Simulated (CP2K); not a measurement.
**C3HN (cyanoacetylene) at PM3**

What is the vertical ionisation energy of C3HN (cyanoacetylene) at PM3? 

The calculation is run with CP2K 2026.2.

1 further run of the same task is left out (set aside as unsound or not needed).

**Measured values to compare with.**

NIST CCCBDB quotes, for the gas: dipole moment 3.72 D.

How close the calculation comes is told below.

## (1) The structure to begin with

C3HN: 5 atoms, total charge 0, spin state singlet. As SMILES, `C#CC#N`. Geometry: relaxed at PBE0-D4/def2-TZVP.

Bond lengths: C1–C2 1.201 Å, C2–C3 1.369 Å, C3–N4 1.154 Å, C1–H5 1.066 Å. Angles: C1–C2–C3 180.0°, C2–C3–N4 180.0°, C2–C1–H5 179.9°.

## (2) Energy and forces at PM3

Contents of calc.inp:

```
&FORCE_EVAL
  METHOD QUICKSTEP
  &DFT
    &QS
      METHOD PM3
      EPS_DEFAULT 1.0E-10
      &SE
        &COULOMB
          CUTOFF [angstrom] 50
          RC_RANGE [angstrom] 0
        &END
        &EXCHANGE
          CUTOFF [angstrom] 50
          RC_RANGE [angstrom] 0
        &END
      &END
    &END
    &POISSON
      PERIODIC NONE
      POISSON_SOLVER ANALYTIC
    &END
    &SCF
      SCF_GUESS ATOMIC
      EPS_SCF 1.0E-07
      MAX_SCF 100
      ADDED_MOS 8
      &DIAGONALIZATION
        ALGORITHM STANDARD
      &END
      &MIXING
        METHOD DIRECT_P_MIXING
        ALPHA 0.4
      &END
    &END
    &PRINT
      &MOMENTS
        PERIODIC F
        REFERENCE COM
        MAX_MOMENT 1
      &END
      &MO ON
        ENERGIES T
        OCCUPATION_NUMBERS T
        NDIGITS 6
        &EACH
          QS_SCF 0
        &END
        ADD_LAST NUMERIC
      &END
      &HIRSHFELD OFF
      &END
    &END
  &END
  &SUBSYS
    &CELL
      ABC 8.6 12.7 8.6
      PERIODIC NONE
    &END
    &COORD
      C      4.146950     7.660450     4.462450
      C      4.284450     6.476350     4.315750
      C      4.442250     5.126850     4.148650
      N      4.575850     3.989050     4.008050
      H      4.024150     8.710950     4.591950
    &END
  &END
  &PRINT
    &FORCES ON
    &END
  &END
&END
&GLOBAL
  PROJECT_NAME calc
  RUN_TYPE ENERGY_FORCE
  PRINT_LEVEL MEDIUM
&END
```

The run is started by

```console
$ OMP_NUM_THREADS=1 cp2k.psmp -i calc.inp > calc.out 2>&1
```

The program printed:

```text
CP2K| version string:                                       CP2K version 2026.2
[...]
 GLOBAL| Method name                                                        CP2K
[...]
 GLOBAL| Run type                                                   ENERGY_FORCE
[...]
                             - Atoms:                                          5
[...]
                             - Spherical basis functions:                     17
[...]
 Number of electrons:                                                         18
[...]
     1 P_Mix/Diag. 0.40E+00    0.0     0.92897317       -14.3486685212 -1.43E+01
[...]
    19 DIIS/Diag.  0.68E-07    0.0     0.00000006       -19.4746094577 -3.55E-15
  *** SCF run converged in    19 steps ***
  Core-core repulsion energy [eV]:                            806.12488284201481
  Core Hamiltonian energy [eV]:                              -821.27500296638550
  Two-electron integral energy [eV]:                        -1029.56190656998956
  Electronic energy [eV]:                                   -1336.05595625138039
  Total energy [eV]:                                         -529.93107340936547
  Atomic reference energy [eV]:                               533.76782082990110
  Heat of formation [kcal/mol]:                                88.47750442023278
[...]
 SE_DIPOLE| Moment [Debye]          0.38500434      -3.28943065      -0.40640890
 SE_DIPOLE| Derivative [a.u.]       0.00000000       0.00000000       0.00000000
 ENERGY| Total FORCE_EVAL ( QS ) energy [hartree]            -19.474609457676827
 FORCES| Atomic forces [hartree/bohr]
 FORCES|   Atom     x               y               z               |f|
 FORCES|      1  2.01741321E-03 -1.80597671E-02 -2.28334554E-03   1.83149887E-02
 FORCES|      2 -2.95633761E-03  2.59294903E-02  3.22078130E-03   2.62954717E-02
 FORCES|      3 -1.15461835E-03  9.89534715E-03  1.24457642E-03   1.00399208E-02
 FORCES|      4  2.07975016E-03 -1.78794939E-02 -2.22144338E-03   1.81366059E-02
 FORCES|      5  1.37925861E-05  1.14423573E-04  3.94312100E-05   1.21810549E-04
 FORCES| Sum     4.16333634E-17  4.44089210E-16 -6.93889390E-17
 FORCES| Total atomic force                                       4.51401582E-16
[...]
```

Run time: 0.43 s. Hardware: 1 thread of Arm Neoverse N1, shared host; peak memory 0.14 GiB.

## (3) The doublet cation, same level

Contents of qs.inp:

```
&FORCE_EVAL
    METHOD QUICKSTEP
    &DFT
        CHARGE 1
        MULTIPLICITY 2
        UNRESTRICTED_KOHN_SHAM T
        &QS
            METHOD PM3
            EPS_DEFAULT 1.0E-10
            &SE
                &COULOMB
                    CUTOFF [angstrom] 50
                    RC_RANGE [angstrom] 0
                &END COULOMB
                &EXCHANGE
                    CUTOFF [angstrom] 50
                    RC_RANGE [angstrom] 0
                &END EXCHANGE
            &END SE
        &END QS
        &POISSON
            PERIODIC NONE
            POISSON_SOLVER ANALYTIC
        &END POISSON
        &SCF
            SCF_GUESS ATOMIC
            EPS_SCF 1.0E-07
            MAX_SCF 40
            &OT
                MINIMIZER DIIS
                PRECONDITIONER FULL_SINGLE_INVERSE
            &END OT
            &OUTER_SCF
                EPS_SCF 1.0E-07
                MAX_SCF 10
            &END OUTER_SCF
        &END SCF
        &PRINT
            &MOMENTS
                PERIODIC F
                REFERENCE COM
                MAX_MOMENT 1
            &END MOMENTS
            &MO_CUBES
                NLUMO 5
                NHOMO -1
                WRITE_CUBE F
            &END MO_CUBES
            &HIRSHFELD OFF
            &END HIRSHFELD
        &END PRINT
    &END DFT
    &SUBSYS
        &CELL
            ABC 8.6 12.7 8.6
            PERIODIC NONE
        &END CELL
        &COORD
            C      4.146950     7.660450     4.462450
            C      4.284450     6.476350     4.315750
            C      4.442250     5.126850     4.148650
            N      4.575850     3.989050     4.008050
            H      4.024150     8.710950     4.591950
        &END COORD
    &END SUBSYS
    &PRINT
        &FORCES ON
        &END FORCES
    &END PRINT
&END FORCE_EVAL

&GLOBAL
    PROJECT qs
    RUN_TYPE ENERGY_FORCE
    PRINT_LEVEL MEDIUM
&END GLOBAL
```

The run is started by

```console
$ OMP_NUM_THREADS=1 cp2k.psmp -i qs.inp -o qs.out
```

The program printed:

```text
CP2K| version string:                                       CP2K version 2026.2
[...]
 GLOBAL| Method name                                                        CP2K
[...]
 GLOBAL| Run type                                                   ENERGY_FORCE
[...]
                             - Atoms:                                          5
[...]
                             - Spherical basis functions:                     17
[...]
 Number of electrons:                                                          9
[...]
     1 OT DIIS     0.80E-01    0.0     0.22299333       -15.3471996241 -1.53E+01
[...]
     8 OT DIIS     0.80E-01    0.0     0.00000010       -19.0581858933 -4.29E-12
  *** SCF run converged in     8 steps ***
  Core-core repulsion energy [eV]:                            806.12488284201481
  Core Hamiltonian energy [eV]:                              -779.96931213770256
  Two-electron integral energy [eV]:                        -1089.51036531191608
  Electronic energy [eV]:                                   -1324.72449479366060
  Total energy [eV]:                                         -518.59961195164578
  Atomic reference energy [eV]:                               533.76782082990110
  Heat of formation [kcal/mol]:                               349.78723407482016
[...]
 SE_DIPOLE| Moment [Debye]          0.56059249      -4.79877442      -0.59358393
 SE_DIPOLE| Derivative [a.u.]       0.00000000       0.00000000       0.00000000
 *** WARNING in qs_scf_post_se.F:140 :: Printing of MO cube files not ***
 *** implemented for Semi-Empirical method.                           ***
 ENERGY| Total FORCE_EVAL ( QS ) energy [hartree]            -19.058185893280591
 FORCES| Atomic forces [hartree/bohr]
 FORCES|   Atom     x               y               z               |f|
 FORCES|      1 -9.25936188E-03  7.90983686E-02  9.75748739E-03   8.02340093E-02
 FORCES|      2  1.42174697E-02 -1.21673400E-01 -1.50562695E-02   1.23423028E-01
 FORCES|      3 -1.34257469E-02  1.14592383E-01  1.41873898E-02   1.16245202E-01
 FORCES|      4  9.67817000E-03 -8.26105548E-02 -1.02193792E-02   8.38009931E-02
 FORCES|      5 -1.21053095E-03  1.05932031E-02  1.33077148E-03   1.07448727E-02
 FORCES| Sum    -5.55111512E-17  5.55111512E-16  6.93889390E-18
 FORCES| Total atomic force                                       5.57923317E-16
[...]
```

Run time: 2.2 s. Hardware: 1 thread of Arm Neoverse N1, shared host; peak memory 0.14 GiB.

## (4) Results

At PM3:

```
                                                 quantity           value
                               singlet C3HN: total energy    -19.47461 Eh
                              singlet C3HN: dipole moment          3.34 D
                                singlet C3HN: HOMO energy       -11.54 eV
                                singlet C3HN: LUMO energy         0.13 eV
                              singlet C3HN: HOMO–LUMO gap        11.67 eV
  singlet C3HN: heat of formation at this unrelaxed shape   88.5 kcal/mol
                   singlet C3HN: largest force on an atom      1.352 eV/Å
                             doublet cation: total energy    -19.05819 Eh
doublet cation: heat of formation at this unrelaxed shape  349.8 kcal/mol
                 doublet cation: largest force on an atom      6.347 eV/Å
       vertical ionisation energy (to the doublet cation)       11.331 eV
```

In words: Removing an electron at fixed nuclei costs 11.33 eV (1093 kJ/mol). The largest force (singlet C3HN) is 1.35 eV/Å: the shape isn't a stationary point for this species at this level. The measured dipole moment is 3.72 D (NIST CCCBDB); the computed value is 0.38 D (10 %) too low.
